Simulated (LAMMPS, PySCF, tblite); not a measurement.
# Bulk modulus B0 of 3C-SiC: levels of theory against measurement

Reference value: 229 GPa (measured, 0 K value with the zero-point phonon effect removed; as tabulated in Mejia-Rodriguez and Trickey (2018), arXiv:1807.09216).

```csv
level (code),value (GPa),cell (Å³/atom),error (%)
MEAM SiC.meam (LAMMPS),211,10.36,-7.9
Tersoff SiC_Erhart-Albe.tersoff (LAMMPS),224,10.36,-2.2
GFN1-xTB (tblite),205,11.27,-10.5
PBE (PySCF),213 ± 6,10.54,-7.0
PBE0 (PySCF),231 ± 7,10.22,+0.9
Hartree–Fock (PySCF),246 ± 7,10.39,+7.4
MP2 (PySCF),233 ± 7,10.27,+1.7
```

Leaving aside MEAM SiC.meam (such potentials are often fitted to it), Tersoff SiC_Erhart-Albe.tersoff (such potentials are often fitted to it): Once the reference is moved by up to 1.7 % (a margin picked here for doubts on the reference and the settings) and values within 1.7 % count as equal, the nearest can be PBE0 (+0.9 %) or MP2 (+1.7 %). By the same margin the farthest can be GFN1-xTB (-10.5 %) or Hartree–Fock (+7.4 %). Within 5 %: PBE0, MP2.

A ± on a computed value is a rough bar: the spread of its extrapolation, a floor set from checks against published values, or a statistical error. GFN1-xTB: the method was fitted mainly to molecules. GFN1-xTB: the run uses a supercell at the zone centre in place of a k mesh. Each level is taken at its own relaxed cell.

Empirical potentials (MEAM SiC.meam, Tersoff SiC_Erhart-Albe.tersoff) are fitted to chosen data: where that held the value shown, agreement is built in, and what lay outside the fit can be far off.

Differences are worked out from the printed values.
